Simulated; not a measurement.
**Question.** BaO (rock salt, space group No. 225) is relaxed with DFT-PBEsol with PAW potentials. What lattice parameters of the conventional cell result?

**Answer.** a = 5.490 Å.

**Question.** Is it a metal or does it have a gap at this level?

**Answer.** A gap of 1.84 eV, direct.

Measured, for comparison: gap (eV) 4.40 [temperature not stated; as given in arXiv:2211.14644] against 1.84 (1.80 with spin–orbit coupling); HSE06 3.22; a (Å) 5.540 [room temperature; 300 K; as given in Juan A. Santana, Jaron T. Krogel, Paul R. C. Kent et al., The Journal of Chemical Physics (2016), arXiv:1608.06321] against 5.490. The calculation is for a static lattice.

Space group Fm-3m (rock salt). The PBEsol relaxation kept the symmetry of its start. Scalar-relativistic: spin–orbit coupling is off unless named, which matters more the heavier the elements.

Potentials: the earlier of the program's two PAW sets. The files were generated under PBE; for other functionals the program regenerates the frozen cores, and for LDA and PBEsol the local potential too.
